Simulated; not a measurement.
# SiH₄S (triplet): correlated methods under varied settings at distance Si1–H5 along a hydrogen transfer = 1.485 Å

Aim: run SiH₄S (triplet) at one geometry under a spread of methods and options, and see what each costs and gives.

Computed with an electronic-structure code, Gaussian basis. Level: the settings change from run to run.

11 further runs of the same task are left out: 1 for a mislabelled method, 10 that didn't finish.

## (1) What is computed

The geometry derives from fragments relaxed apart (PBE0/def2-TZVP) and kept rigid, so it is no stationary point. A hydrogen atom is moved between rigid fragments.

6 atoms, charge 0, spin multiplicity 3.

Atoms are counted from 1 here; the program's logs count them from 0.

Bond lengths: Si1–H2 1.485 Å, Si1–H3 1.485 Å, Si1–H4 1.485 Å, Si1–H5 1.485 Å. Angles: H2–Si1–H3 109.5°, H2–Si1–H4 109.5°, H2–Si1–H5 109.5°, H3–Si1–H4 109.5°, H3–Si1–H5 109.5°, H4–Si1–H5 109.5°.

## (2) CISD/STO-3G

The input, in.yaml:

```yaml
crystal:
  periodic: [false, false, false]
  atoms:
    - {symbol: Si, position_ang: [-1.652154, 0.000000, 0.000000]}
    - {symbol: H, position_ang: [-2.147025, 1.399708, 0.000000]}
    - {symbol: H, position_ang: [-2.147025, -0.699854, 1.212183]}
    - {symbol: H, position_ang: [-2.147025, -0.699854, -1.212182]}
    - {symbol: H, position_ang: [-0.167539, 0.000000, 0.000000]}
    - {symbol: S, position_ang: [1.654846, 0.000000, 0.000000]}
basis:
  gaussian: {orbitals: STO-3G}
magnetization: {spin_polarized: false, initial_magnetization: 2}
correlation: {active_space: {ras: {orbitals: [6, 2, 4], electrons: 14, max_holes: 2, max_particles: 2}, fixed_orbitals: true}}
output: {forces: true}
```

Command:

```sh
dft run in.yaml --threads 1 --pin off --events-out ev --progress --plain --max-ram 2393MiB
```

The log of the run:

```text
Functional definition: HF
  name "HF"
  cite "Fock, Z. Phys. 61, 126 (1930) doi:10.1007/BF01340294"
  parent pbe
  exchange = exact_x
  correlation = 0
235 factors; integrals over basis functions are off by at most 3.2e-5 eV
mean field evaluation 1: about -18530.0022 eV, gradient 1.0e1 eV
mean field evaluation 2: about -18530.0287 eV, gradient 1.0e1 eV
mean field evaluation 4: about -18531.3649 eV, gradient 9.8e-1 eV
mean field evaluation 8: about -18531.3790 eV, gradient 1.6e-5 eV
mean field evaluation 16: about -18531.3790 eV, gradient 2.0e-6 eV
mean field evaluation 32: about -18531.3790 eV, gradient 3.1e-2 eV
mean field evaluation 64: about -18531.3790 eV, gradient 1.6e-6 eV
mean field -18531.37900813 eV, -681.0156175288 hartree, gradient 1.8e-6 eV, S^2 2.000000; 11 other end points of the search recorded, 0 dependent functions left out
reference -18531.37900813 eV, -681.0156175288 hartree; 18, 16 occupied and 4, 6 virtual orbitals, 235 factors
state -18533.30238863 eV, -681.0863004585 hartree
the calculation of the forces begins
Total energy: -18533.30238863 eV, -681.0863004585 hartree
Atom 0 at    -1.652154     0.000000     0.000000 Å, force    -1.039727    -0.001967     0.000000 eV/Å
Atom 1 at    -2.147025     1.399708     0.000000 Å, force     0.285553    -0.919918    -0.000000 eV/Å
Atom 2 at    -2.147025    -0.699854     1.212183 Å, force     0.281660     0.460060    -0.798781 eV/Å
Atom 3 at    -2.147025    -0.699854    -1.212182 Å, force     0.281660     0.460060     0.798781 eV/Å
Atom 4 at    -0.167539     0.000000     0.000000 Å, force    -1.600847     0.000158     0.000000 eV/Å
Atom 5 at     1.654846     0.000000     0.000000 Å, force     1.791701     0.001607    -0.000000 eV/Å
Dipole moment:     0.010205    -0.000063    -0.000000 e Å
```

Run time: 0.54 s. Hardware: 1 thread of Arm Neoverse V2, shared host.

From the report: 2,898 determinants.

## (3) NEVPT2(4,3)/6-31G*

in.yaml, as its differences from that of step 2:

```diff
@@ -10,5 +10,5 @@
 basis:
-  gaussian: {orbitals: STO-3G}
+  gaussian: {orbitals: "6-31G*", point_charges: [{charge: -0.50, position_ang: [4.600, -0.810, -0.271]}]}
 magnetization: {spin_polarized: false, initial_magnetization: 2}
-correlation: {active_space: {ras: {orbitals: [6, 2, 4], electrons: 14, max_holes: 2, max_particles: 2}, fixed_orbitals: true}}
-output: {forces: true}
+correlation: {method: sc_nevpt2, electrons: outside_noble_gas, active_space: {window: {electrons: 4, orbitals: 3}}}
+scf: {lower_state_search: off}
```

Launched as before.

The log of the run (excerpt; [...] marks lines left out):

```text
Functional definition: HF
  name "HF"
  cite "Fock, Z. Phys. 61, 126 (1930) doi:10.1007/BF01340294"
  parent pbe
[...]
459 factors; integrals over basis functions are off by at most 7.7e-4 eV
[...]
mean field -18739.66421361 eV, -688.6699576494 hartree, gradient 2.3e-6 eV, S^2 2.000000; 0 other end points of the search recorded, 0 dependent functions left out
reference -18739.66421361 eV, -688.6699576494 hartree; 18, 16 occupied and 28, 30 virtual orbitals, 459 factors
state -18739.66421361 eV, -688.6699576494 hartree
state -18739.66421361 eV, -688.6699576494 hartree; corrected -18744.32269647 eV, -688.8411537369 hartree
WARN: 1 active orbitals are nearly empty or full. The corrections depend on them more than the energy does, and are more stable in an active space without them
Total energy: -18744.32269647 eV, -688.8411537369 hartree
Checks for a lower state left out: stability, starts, cluster_reference, orbital_swaps, neighbouring_geometries, increment
```

It took 0.42 s on 1 thread of Arm Neoverse V2, shared host.

From the report: 9 determinants; active occupations 2.00, 1.00, 1.00. The report marks this result as in doubt.

## (4) HF/STO-3G

The input, in.yaml:

```yaml
crystal:
  periodic: [false, false, false]
  atoms:
    - {symbol: Si, position_ang: [-1.652154, 0.000000, 0.000000]}
    - {symbol: H, position_ang: [-2.147025, 1.399708, 0.000000]}
    - {symbol: H, position_ang: [-2.147025, -0.699854, 1.212183]}
    - {symbol: H, position_ang: [-2.147025, -0.699854, -1.212182]}
    - {symbol: H, position_ang: [-0.167539, 0.000000, 0.000000]}
    - {symbol: S, position_ang: [1.654846, 0.000000, 0.000000]}
basis:
  gaussian: {orbitals: STO-3G}
magnetization: {spin_polarized: true, initial_magnetization: 2}
hamiltonian: {xc: hf}
output: {orbitals: {seedname: orbitals}}
```

Launched as before.

The log of the run:

```text
Functional definition: HF
  name "HF"
  cite "Fock, Z. Phys. 61, 126 (1930) doi:10.1007/BF01340294"
  parent pbe
  exchange = exact_x
  correlation = 0
235 factors; integrals over basis functions are off by at most 3.2e-5 eV
mean field evaluation 1: about -18530.1307 eV, gradient 8.7e0 eV
mean field evaluation 2: about -18530.1577 eV, gradient 8.7e0 eV
mean field evaluation 4: about -18531.3940 eV, gradient 1.1e0 eV
mean field evaluation 8: about -18531.4150 eV, gradient 1.3e-5 eV
mean field evaluation 16: about -18531.4150 eV, gradient 7.3e-3 eV
mean field evaluation 32: about -18531.4150 eV, gradient 4.3e-2 eV
mean field evaluation 64: about -18531.4159 eV, gradient 4.3e-4 eV
mean field -18531.41497517 eV, -681.0169392932 hartree, gradient 9.7e-6 eV, S^2 2.006389; 4 other end points of the search recorded, 0 dependent functions left out
reference -18531.41497517 eV, -681.0169392932 hartree; 18, 16 occupied and 4, 6 virtual orbitals, 235 factors
Total energy: -18531.41497517 eV, -681.0169392932 hartree
```

Wall time 0.24 s (1 thread of Arm Neoverse V2, shared host).

From the report: ⟨S²⟩ of the determinant 2.006 (pure triplet: 2.00).

## (5) CCSD on ROHF/cc-pVDZ

in.yaml, as its differences from that of step 4:

```diff
@@ -10,5 +10,5 @@
 basis:
-  gaussian: {orbitals: STO-3G}
-magnetization: {spin_polarized: true, initial_magnetization: 2}
-hamiltonian: {xc: hf}
-output: {orbitals: {seedname: orbitals}}
+  gaussian: {orbitals: cc-pVDZ}
+magnetization: {spin_polarized: false, initial_magnetization: 2}
+correlation: {method: ccsd, electrons: outside_noble_gas}
+scf: {lower_state_search: off}
```

Same command.

The log of the run (excerpt; [...] marks lines left out):

```text
Functional definition: HF
  name "HF"
  cite "Fock, Z. Phys. 61, 126 (1930) doi:10.1007/BF01340294"
  parent pbe
[...]
551 factors; integrals over basis functions are off by at most 1.2e-3 eV
[...]
mean field -18740.68341378 eV, -688.7074125650 hartree, gradient 4.5e-6 eV, S^2 2.000000; 0 other end points of the search recorded, 0 dependent functions left out
10 core orbitals not correlated: weight in the atoms' cores, before any rotation towards them, 1.000 or more for the frozen orbitals, at most 0.000 for the correlated occupied ones
reference -18740.68341378 eV, -688.7074125650 hartree; 8, 6 occupied and 38, 40 virtual orbitals, 551 factors
second order -5.81045187 eV of doubles, -0.09124573 eV of singles
cycle   1  -6.87641634 eV  change   -9.7e-1 eV  update   6.8e-2
[...]
cycle   9  -7.19953333 eV  change    9.0e-6 eV  update   1.1e-5
Total energy: -18747.88294711 eV, -688.9719905348 hartree
Checks for a lower state left out: stability, starts, cluster_reference, orbital_swaps, neighbouring_geometries, increment
```

Run time: 0.84 s. Hardware: 1 thread of Arm Neoverse V2, shared host.

From the report: correlation -7.1995 eV; T1 0.017; largest double amplitude 0.04.

## (6) CCSD on UHF/6-31G

in.yaml, as its differences from that of step 5:

```diff
@@ -10,5 +10,5 @@
 basis:
-  gaussian: {orbitals: cc-pVDZ}
-magnetization: {spin_polarized: false, initial_magnetization: 2}
-correlation: {method: ccsd, electrons: outside_noble_gas}
-scf: {lower_state_search: off}
+  gaussian: {orbitals: 6-31G}
+magnetization: {spin_polarized: true, initial_magnetization: 2}
+correlation: {method: ccsd, electrons: valence, diis_vectors: 2}
+accuracy: high
```

Same command.

The log of the run (excerpt; [...] marks lines left out):

```text
Functional definition: HF
  name "HF"
  cite "Fock, Z. Phys. 61, 126 (1930) doi:10.1007/BF01340294"
  parent pbe
[...]
766 factors; integrals over basis functions are off by at most 3.7e-9 eV
[...]
mean field -18738.27582784 eV, -688.6189354135 hartree, gradient 6.6e-8 eV, S^2 2.009735; 10 other end points of the search recorded, 0 dependent functions left out
determinant -18738.27582784 eV, -688.6189354135 hartree, with singles and doubles -18741.36981220 eV, -688.7326372417 hartree
determinant -18737.38771189 eV, -688.5862977543 hartree, with singles and doubles -18740.38006381 eV, -688.6962646593 hartree
10 core orbitals not correlated: weight in the atoms' cores, before any rotation towards them, 1.000 or more for the frozen orbitals, at most 0.000 for the correlated occupied ones
reference -18738.27582784 eV, -688.6189354135 hartree; 8, 6 occupied and 16, 18 virtual orbitals, 766 factors
second order -2.28991598 eV of doubles, -0.00000000 eV of singles
cycle   1  -3.09390187 eV  change    8.2e-5 eV  update   3.2e-4
[...]
cycle  27  -3.09390917 eV  change   1.1e-10 eV  update   1.6e-9
Total energy: -18741.36973701 eV, -688.7326344785 hartree
```

It took 2.6 s on 1 thread of Arm Neoverse V2, shared host.

From the report: ⟨S²⟩ of the determinant 2.010 (pure triplet: 2.00); correlation -3.0939 eV; T1 0.010; largest double amplitude 0.04.

## (7) CCSDT(Q) on ROHF/STO-3G

in.yaml, as its differences from that of step 6:

```diff
@@ -10,5 +10,4 @@
 basis:
-  gaussian: {orbitals: 6-31G}
-magnetization: {spin_polarized: true, initial_magnetization: 2}
-correlation: {method: ccsd, electrons: valence, diis_vectors: 2}
-accuracy: high
+  gaussian: {orbitals: STO-3G}
+magnetization: {spin_polarized: false, initial_magnetization: 2}
+correlation: {method: ccsdt_q, electrons: all}
```

Same command.

The log of the run (excerpt; [...] marks lines left out):

```text
Functional definition: HF
  name "HF"
  cite "Fock, Z. Phys. 61, 126 (1930) doi:10.1007/BF01340294"
  parent pbe
[...]
361 factors; integrals over basis functions are off by at most 4.5e-8 eV
[...]
mean field -18531.37919562 eV, -681.0156244189 hartree, gradient 1.7e-6 eV, S^2 2.000000; 12 other end points of the search recorded, 0 dependent functions left out
[...]
determinant -18531.37919562 eV, -681.0156244189 hartree, with singles and doubles -18533.46164451 eV, -681.0921530041 hartree
determinant -18530.89975933 eV, -680.9980054604 hartree, with singles and doubles -18532.92354624 eV, -681.0723782575 hartree
determinant -18531.37919562 eV, -681.0156244189 hartree, with singles and doubles -18533.46160144 eV, -681.0921514215 hartree
determinant -18530.89975933 eV, -680.9980054604 hartree, with singles and doubles -18532.92345945 eV, -681.0723750682 hartree
[...]
reference -18531.37919562 eV, -681.0156244189 hartree; 18, 16 occupied and 4, 6 virtual orbitals, 361 factors
second order -1.40884602 eV of doubles, -0.01366418 eV of singles
cycle   1  -1.84173723 eV  change   -4.2e-1 eV  update   5.4e-2
[...]
cycle  11  -2.10187371 eV  change    1.5e-6 eV  update   2.2e-6
perturbative correction -0.00048503 eV, -0.0000178247 hartree
Total energy: -18533.48155436 eV, -681.0928846777 hartree
```

Run time: 20 s. Hardware: 1 thread of Arm Neoverse V2, shared host; peak memory 0.95 GiB.

From the report: correlation -2.1024 eV; T1 0.006; largest double amplitude 0.07.

## (8) BCCD/cc-pVDZ

in.yaml, as its differences from that of step 7:

```diff
@@ -10,4 +10,5 @@
 basis:
-  gaussian: {orbitals: STO-3G}
+  gaussian: {orbitals: cc-pVDZ}
 magnetization: {spin_polarized: false, initial_magnetization: 2}
-correlation: {method: ccsdt_q, electrons: all}
+hamiltonian: {xc: {name: PBE}}
+correlation: {method: bccd, electrons: outside_noble_gas}
```

Launched as before.

The log of the run (excerpt; [...] marks lines left out):

```text
Functional definition: PBE
  name "PBE"
  cite "Perdew, Burke & Ernzerhof, Phys. Rev. Lett. 77, 3865 (1996) doi:10.1103/PhysRevLett.77.3865"
  parent pbe
[...]
551 factors; integrals over basis functions are off by at most 1.2e-3 eV
[...]
mean field -18765.88182712 eV, -689.6334371751 hartree, gradient 2.6e-7 eV, S^2 2.000000; 14 other end points of the search recorded, 0 dependent functions left out
[...]
10 core orbitals not correlated: weight in the atoms' cores, before any rotation towards them, 1.000 or more for the frozen orbitals, at most 0.000 for the correlated occupied ones
reference -18740.02670711 eV, -688.6832790398 hartree; 8, 6 occupied and 38, 40 virtual orbitals, 551 factors
second order -6.14319227 eV of doubles, -0.42842816 eV of singles
cycle   1  -7.43255548 eV  change   -8.6e-1 eV  update   6.2e-2
[...]
cycle  10  -7.70964570 eV  change   -1.0e-6 eV  update   6.0e-6
Total energy: -18747.73635280 eV, -688.9666032935 hartree
```

Run time: 61 s. Hardware: 1 thread of Arm Neoverse V2, shared host.

From the report: correlation -7.7096 eV; largest double amplitude 0.04.

## (9) All runs side by side

Where basis and cores are those of an earlier UCCSDT(Q)/cc-pVDZ run (-18748.0476 eV), and the state is the same kind, the miss against it is given. † marks a result that the program doubts.

| level | correlated | functions | energy (eV) | from UCCSDT(Q) (meV) | time |
| --- | --- | --- | --- | --- | --- |
| CISD/STO-3G | outside noble gas | 22 | -18533.3024 |  | 0.54 s |
| NEVPT2(4,3)/6-31G* (beside a point charge) † | outside noble gas | 46 | -18744.3227 |  | 0.42 s |
| HF/STO-3G |  | 22 | -18531.4150 |  | 0.24 s |
| CCSD on ROHF/cc-pVDZ | outside noble gas | 56 | -18747.8829 | 164.6 | 0.84 s |
| CCSD on UHF/6-31G | valence | 34 | -18741.3697 |  | 2.6 s |
| CCSDT(Q) on ROHF/STO-3G | all | 22 | -18533.4816 |  | 20 s |
| BCCD/cc-pVDZ (on PBE orbitals) | outside noble gas | 56 | -18747.7364 | 311.2 | 61 s |

## (10) Outcome

```
quantity                                 value
    runs                                     7
quickest                     HF/STO-3G, 0.24 s
 slowest  BCCD/cc-pVDZ (on PBE orbitals), 61 s
```

**Reading.** Total energies in different bases, with other cores or another treatment of relativity can't be set against each other. BCCD/cc-pVDZ (on PBE orbitals) took 252 times as long as HF/STO-3G; the jobs differ in more than the method. Among the correlated runs with a miss given, it spans +165 to +311 meV. Cores frozen from Kohn-Sham orbitals shift the total energy.
